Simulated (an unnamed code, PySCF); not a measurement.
System: methylamine, CH5N (charge 0, singlet). SMILES: CN
Geometry: optimised at B3LYP-D3(BJ)/def2-TZVP (unnamed code).

BP86/def2-SVP beside other levels, property by property. Conventions: 6-311+G** with 5d; UHF or UKS for open shells; LANL2DZ all-electron up to Ne; dispersion terms only where a functional's name holds one; non-relativistic; six Cartesian d functions in 6-31G* and its kin unless marked 5d; atomisation electronic, to ground-state atoms; spin-orbit terms left out; frozen cores in correlated levels. CBS marks a two-point X^-3 extrapolation of the correlation energy; Hartree-Fock from the larger set. [CCSD(T)-MP2]/basis is that difference in the basis named. Ab initio and DFT rows: single points at B3LYP-D3(BJ) geometries (unnamed code), with unscaled harmonic terms from B3LYP/6-31G* at its own minima, enthalpies of formation by atomisation with measured atoms. Anions need diffuse functions, which STO-3G, LANL2DZ, def2-SVP, cc-pVDZ and Pople sets without + lack.

Measured values: Active Thermochemical Tables 1.112 (ions: stationary electron), as tabulated in the package chemicals; Active Thermochemical Tables 1.112 (ions: stationary electron), as tabulated in the package chemicals; G2/97 table in ASE (Curtiss et al.), the entry of H2N doubted and unchecked; NIST CCCBDB, as tabulated in the package chemicals; they hold spin-orbit and core effects, anharmonicity. Coupled cluster (unnamed code) is a level with limits of its own, used here on species with T1 under 0.025 (0.045 for open shells) and stable references: RI-MP2/CBS(aug-cc-pVTZ,aug-cc-pVQZ)+[CCSD(T)-MP2]/aug-cc-pVTZ.

| property | BP86/def2-SVP (PySCF) | B3LYP/LANL2DZ (unnamed code) | B3LYP/6-311+G** (unnamed code) | M06-2X/6-31G* (5d) (PySCF) | to compare with |
|---|---|---|---|---|---|
| deprotonation enthalpy (H-N bond) at 298 K, to C[NH-] + H+ (kcal/mol) | 415.6 | 418.2 | 401.8 | 419.0 | 402.1 coupled cluster |
| size of the dipole moment (D) | 1.28 | 1.80 | 1.44 | 1.45 | 1.31 measured |
| C-H bond dissociation enthalpy at 298 K, to [CH2]N (CH4N) + H atom (kcal/mol) | 89.1 | 88.2 | 89.3 | 94.1 | 93.4 coupled cluster |
| H-N bond dissociation enthalpy at 298 K, to C[NH] (CH4N) + H atom (kcal/mol) | 96.8 | 96.5 | 96.1 | 96.9 | 100.0 coupled cluster |
| enthalpy of formation at 298 K (kcal/mol) | -21.9 | 14.5 | -3.0 | 2.2 | -5.0 measured |
| C-N bond dissociation enthalpy at 298 K, to [CH3] (CH3) + [NH2] (NH2) (kcal/mol) | 86.7 | 78.7 | 79.2 | 89.1 | 85.1 measured |
| atomisation energy (kcal/mol) | 599.4 | 563.0 | 580.5 | 575.2 | 582.4 coupled cluster |
| proton affinity at N (heteroatom site), enthalpy at 298 K, to C[NH3+] (kcal/mol) | 217.6 | 222.4 | 214.6 | 216.4 | 215.0 measured |

As the rows show:
- deprotonation enthalpy (H-N bond) at 298 K, to C[NH-] + H+: BP86/def2-SVP lies 13.5 kcal/mol above coupled cluster.
- size of the dipole moment: BP86/def2-SVP lies 0.03 D below the measured value.
- C-H bond dissociation enthalpy at 298 K, to [CH2]N (CH4N) + H atom: BP86/def2-SVP lies 4.3 kcal/mol below coupled cluster.
- H-N bond dissociation enthalpy at 298 K, to C[NH] (CH4N) + H atom: BP86/def2-SVP lies 3.2 kcal/mol below coupled cluster.
- enthalpy of formation at 298 K: BP86/def2-SVP lies 16.9 kcal/mol below the measured value.
- C-N bond dissociation enthalpy at 298 K, to [CH3] (CH3) + [NH2] (NH2): BP86/def2-SVP lies 1.6 kcal/mol above the measured value.
- atomisation energy: BP86/def2-SVP lies 17.0 kcal/mol above coupled cluster.
- proton affinity at N (heteroatom site), enthalpy at 298 K, to C[NH3+]: BP86/def2-SVP lies 2.6 kcal/mol above the measured value.

The properties are those with a value to compare with, at most eight drawn at random. No case is left out for the size of its miss. Left out are saddle points of the reference geometry, anions that the best level run finds unbound, excited spin states, species near biochemistry, cases with under five habitual levels, runs that failed or whose electronic state is in doubt, and table entries that another table contradicts.
